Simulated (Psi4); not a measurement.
# C5H6 (cyclopentadiene): PBE/6-31G(d) (spherical functions), part 2 of 2

Psi4 1.11.

## Step 3: The distorted shape at the same level

The input, c5h6.json:

```json
{
 "schema_name": "qcschema_input",
 "schema_version": 1,
 "molecule": {
  "schema_name": "qcschema_molecule",
  "schema_version": 2,
  "symbols": ["C", "C", "C", "C", "C", "H", "H", "H", "H", "H", "H"],
  "geometry": [-2.22122566, 0.74604498, -0.18298218, -1.34647144, -0.04801794, 2.06125656, 1.34449856, -0.84208086, 1.77288436, 1.87343291, -0.38325536, -0.95928167, -0.21528138, 0.53779716, -2.06439351, -4.10830617, 1.43598398, -0.56602967, -2.38071855, -0.12171726, 3.8219144, 1.62701262, -2.83026171, 2.29482671, 2.61080404, 0.24999187, 3.00158428, 3.67188526, -0.75212989, -1.85614569, -0.4395503, 1.12911136, -4.33011844],
  "molecular_charge": 0,
  "molecular_multiplicity": 1,
  "fix_symmetry": "c1",
  "fix_com": true,
  "fix_orientation": true
 },
 "driver": "energy",
 "model": {
  "method": "pbe",
  "basis": "6-31G*"
 },
 "keywords": {
  "puream": true,
  "e_convergence": 1e-09,
  "d_convergence": 1e-08,
  "scf_type": "pk",
  "dft_radial_points": 99,
  "dft_spherical_points": 590
 }
}
```

The run is started by

```
$ psi4 --qcschema c5h6.json -n 1 --memory 1600MB
```

stdout:

```text
Psi4 1.11 release

   => Loading Basis Set <=

    Name: 6-31G*
    Role: ORBITAL
    Keyword: BASIS

         ---------------------------------------------------------
                                   SCF
                              RKS Reference
                        1 Threads,   1525 MiB Core
         ---------------------------------------------------------

  ==> Geometry <==

    Molecular point group: c1
    Full point group: C1

    Geometry (in Bohr), charge = 0, multiplicity = 1:

       Center              X                  Y                   Z               Mass
    ------------   -----------------  -----------------  -----------------  -----------------
         C           -2.221225660000     0.746044980000    -0.182982180000    12.000000000000
         C           -1.346471440000    -0.048017940000     2.061256560000    12.000000000000
         C            1.344498560000    -0.842080860000     1.772884360000    12.000000000000
         C            1.873432910000    -0.383255360000    -0.959281670000    12.000000000000
         C           -0.215281380000     0.537797160000    -2.064393510000    12.000000000000
         H           -4.108306170000     1.435983980000    -0.566029670000     1.007825032230
         H           -2.380718550000    -0.121717260000     3.821914400000     1.007825032230
         H            1.627012620000    -2.830261710000     2.294826710000     1.007825032230
         H            2.610804040000     0.249991870000     3.001584280000     1.007825032230
         H            3.671885260000    -0.752129890000    -1.856145690000     1.007825032230
         H           -0.439550300000     1.129111360000    -4.330118440000     1.007825032230

  Running in c1 symmetry.

  Rotational constants: A =      0.28324  B =      0.27366  C =      0.14283 [cm^-1]
  Rotational constants: A =   8491.38254  B =   8204.26458  C =   4282.01745 [MHz]
  Nuclear repulsion =  156.745752967155312

  Charge       = 0
  Multiplicity = 1
  Electrons    = 36
  Nalpha       = 18
  Nbeta        = 18

  ==> Algorithm <==

  SCF Algorithm Type is PK.
  DIIS enabled.
  MOM disabled.
  Fractional occupation disabled.
  Guess Type is SAD.
  Energy threshold   = 1.00e-09
  Density threshold  = 1.00e-08
  Integral threshold = 1.00e-12

  ==> Primary Basis <==

  Basis Set: 6-31G*
    Blend: 6-31G*
    Number of shells: 42
    Number of basis functions: 82
    Number of Cartesian functions: 87
    Spherical Harmonics?: true
    Max angular momentum: 2

  ==> DFT Potential <==

   => LibXC <=

    Version 7.1.2

   => Composite Functional: PBE <=

    PBE GGA Exchange-Correlation Functional

    Deriv               =              1
    GGA                 =           TRUE
    Meta                =          FALSE

    Exchange Hybrid     =          FALSE
    MP2 Hybrid          =          FALSE

   => Exchange Functionals <=

    1.0000     XC_GGA_X_PBE

   => Correlation Functionals <=

    1.0000     XC_GGA_C_PBE

   => LibXC Density Thresholds  <==

    XC_GGA_C_PBE:  1.00E-12
    XC_GGA_X_PBE:  1.00E-15

   => Molecular Quadrature <=

    Radial Scheme          =       TREUTLER
    Pruning Scheme         =           NONE
    Nuclear Scheme         =       TREUTLER

    Blocking Scheme        =         OCTREE
    BS radius alpha        =              1
    Pruning alpha          =              1
    Radial Points          =             99
    Spherical Points       =            590
    Total Points           =         597424
    Total Blocks           =           4223
    Max Points             =            256
    Max Functions          =             82
    Weights Tolerance      =       1.00E-15

  ==> Integral Setup <==

  Using in-core PK algorithm.
   Calculation information:
      Number of atoms:                  11
      Number of AO shells:              42
      Number of primitives:             99
      Number of atomic orbitals:        87
      Number of basis functions:        82

      Integral cutoff                 1.00e-12
      Number of threads:                 1

  Performing in-core PK
  Using 11583812 doubles for integral storage.
  We computed 398400 shell quartets total.
  Whereas there are 408156 unique shell quartets.

  ==> DiskJK: Disk-Based J/K Matrices <==

    J tasked:                  Yes
    K tasked:                   No
    wK tasked:                  No
    Memory [MiB]:              344
    Schwarz Cutoff:          1E-12

  Cached 50.0% of DFT collocation blocks in 0.628 [GiB].

  Minimum eigenvalue in the overlap matrix is 1.6806736933E-03.
  Reciprocal condition number of the overlap matrix is 2.9331442717E-04.
    Using symmetric orthogonalization.

  ==> Pre-Iterations <==

  SCF Guess: Superposition of Atomic Densities via on-the-fly atomic UHF (no occupation information).

   -------------------------
    Irrep   Nso     Nmo
   -------------------------
     A         82      82
   -------------------------
    Total      82      82
   -------------------------

  ==> Iterations <==

                        Total Energy        Delta E     RMS |[F,P]|

   @RKS iter SAD:  -193.46761166945345   -1.93468e+02   0.00000e+00
   @RKS iter   1:  -193.36073282342466    1.06879e-01   1.07431e-02 DIIS/ADIIS
   @RKS iter   2:  -192.74921608312263    6.11517e-01   1.67172e-02 DIIS/ADIIS
   @RKS iter   3:  -193.81685018964910   -1.06763e+00   9.20145e-04 DIIS/ADIIS
   @RKS iter   4:  -193.81629767389251    5.52516e-04   9.57677e-04 DIIS/ADIIS
   @RKS iter   5:  -193.81904493101993   -2.74726e-03   4.40935e-04 DIIS/ADIIS
   @RKS iter   6:  -193.81977666754628   -7.31737e-04   5.43029e-05 DIIS
   @RKS iter   7:  -193.81978621393037   -9.54638e-06   1.38967e-05 DIIS
   @RKS iter   8:  -193.81978668034742   -4.66417e-07   8.07833e-06 DIIS
   @RKS iter   9:  -193.81978691990122   -2.39554e-07   1.34511e-06 DIIS
   @RKS iter  10:  -193.81978692607700   -6.17578e-09   6.04005e-07 DIIS
   @RKS iter  11:  -193.81978692734822   -1.27122e-09   5.40546e-08 DIIS
   @RKS iter  12:  -193.81978692736274   -1.45235e-11   1.27310e-08 DIIS
   @RKS iter  13:  -193.81978692736334   -5.96856e-13   1.70470e-09 DIIS
  Energy and wave function converged.

  ==> Post-Iterations <==

   Electrons on quadrature grid:
      Ntotal   =   35.9999994412 ; deviation = -5.588e-07

    Orbital Energies [Eh]
    ---------------------

    Doubly Occupied:

       1A     -9.894687     2A     -9.891021     3A     -9.881182
       4A     -9.879899     5A     -9.879863     6A     -0.776039
       7A     -0.630417     8A     -0.625514     9A     -0.486647
      10A     -0.463909    11A     -0.446972    12A     -0.386850
      13A     -0.338032    14A     -0.322283    15A     -0.310108
      16A     -0.301760    17A     -0.260060    18A     -0.183044

    Virtual:

      19A     -0.037750    20A      0.056893    21A      0.068186
      22A      0.111970    23A      0.129459    24A      0.145649
      25A      0.150587    26A      0.150953    27A      0.176514
      28A      0.211432    29A      0.309805    30A      0.323432
      31A      0.409520    32A      0.510238    33A      0.517821
      34A      0.546308    35A      0.551320    36A      0.562350
      37A      0.575373    38A      0.580587    39A      0.611131
      40A      0.626161    41A      0.644380    42A      0.695702
      43A      0.698980    44A      0.733775    45A      0.784643
      46A      0.808014    47A      0.810926    48A      0.839349
      49A      0.874570    50A      0.881797    51A      0.891374
      52A      1.011520    53A      1.103791    54A      1.121757
      55A      1.213183    56A      1.317791    57A      1.332956
      58A      1.399323    59A      1.400470    60A      1.413715
      61A      1.475264    62A      1.607268    63A      1.765552
      64A      1.809294    65A      1.871961    66A      1.890583
      67A      1.966067    68A      1.970910    69A      2.030095
      70A      2.101102    71A      2.182317    72A      2.206278
      73A      2.230722    74A      2.314205    75A      2.418536
      76A      2.432673    77A      2.511464    78A      2.562207
      79A      2.633371    80A      2.728881    81A      2.857807
      82A      2.908707

    Final Occupation by Irrep:
              A
    DOCC [    18 ]
    NA   [    18 ]
    NB   [    18 ]

  @RKS Final Energy:  -193.81978692736334

   => Energetics <=

    Nuclear Repulsion Energy =            156.7457529671553118
    One-Electron Energy =                -570.4149910905262004
    Two-Electron Energy =                 248.9238959279327901
    DFT Exchange-Correlation Energy =     -29.0744447319252792
    Empirical Dispersion Energy =           0.0000000000000000
    VV10 Nonlocal Energy =                  0.0000000000000000
    Total Energy =                       -193.8197869273633387

Computation Completed

Properties will be evaluated at   0.000000,   0.000000,   0.000000 [a0]

Properties computed using the SCF density matrix

 Multipole Moments:

 ------------------------------------------------------------------------------------
     Multipole            Electronic (a.u.)      Nuclear  (a.u.)        Total (a.u.)
 ------------------------------------------------------------------------------------

 L = 1.  Multiply by 2.5417464519 to convert [e a0] to [Debye]
 Dipole X            :          2.5383861           -2.4091552            0.1292309
 Dipole Y            :          0.7405815           -0.8260938           -0.0855123
 Dipole Z            :         -5.9394530            6.1309330            0.1914799
 Magnitude           :                                                    0.2463281

 ------------------------------------------------------------------------------------

	total time  =         22 seconds =       0.37 minutes

    Psi4 run time: 0:00:22.67
```

The result, in JSON:

```text
{
 "driver": "energy",
 "model": {
  "method": "pbe",
  "basis": "6-31G*"
 },
 "success": true,
 "return_result": -193.81978692736334,
 "properties": {
  "calcinfo_nbasis": 82,
  "calcinfo_nmo": 82,
  "calcinfo_nalpha": 18,
  "calcinfo_nbeta": 18,
  "calcinfo_natom": 11,
  "nuclear_repulsion_energy": 156.7457529671553,
  "return_energy": -193.81978692736334,
  "scf_one_electron_energy": -570.4149910905262,
  "scf_two_electron_energy": 248.9238959279328,
  "scf_xc_energy": -29.07444473192528,
  "scf_dipole_moment": [0.12923094213898567, -0.08551225550569153, 0.19147991155480248],
  "scf_total_energy": -193.81978692736334,
  "scf_iterations": 13
 }
}
```

Wall time 24 s (1 thread of Intel Xeon Platinum 8488C (Sapphire Rapids), shared host); peak memory 0.98 GiB.

## Step 4: What came out

What follows sums up all 2 parts.

At PBE/6-31G* (spherical functions):

| quantity | value |
| --- | --- |
| first shape: total energy | -193.83045 Eh |
| first shape: dipole moment | 0.52 D |
| first shape: HOMO energy | -4.95 eV |
| first shape: LUMO energy | -1.00 eV |
| first shape: HOMO–LUMO gap | 3.95 eV |
| distorted shape: total energy | -193.81979 Eh |
| distorted shape: dipole moment | 0.63 D |
| distorted shape: HOMO energy | -4.98 eV |
| distorted shape: LUMO energy | -1.03 eV |
| distorted shape: HOMO–LUMO gap | 3.95 eV |
| energy change with the C5–H11 bond stretched from 1.082 to 1.245 Å | 0.290 eV |

**Reading.** With the C5–H11 bond stretched from 1.082 to 1.245 Å the energy rises by 0.29 eV (28.0 kJ/mol). The first shape isn't relaxed at this level, so the change isn't measured from a minimum. The measured dipole moment is 0.42 D (NIST CCCBDB); the computed value is 0.10 D (24 %) too high.
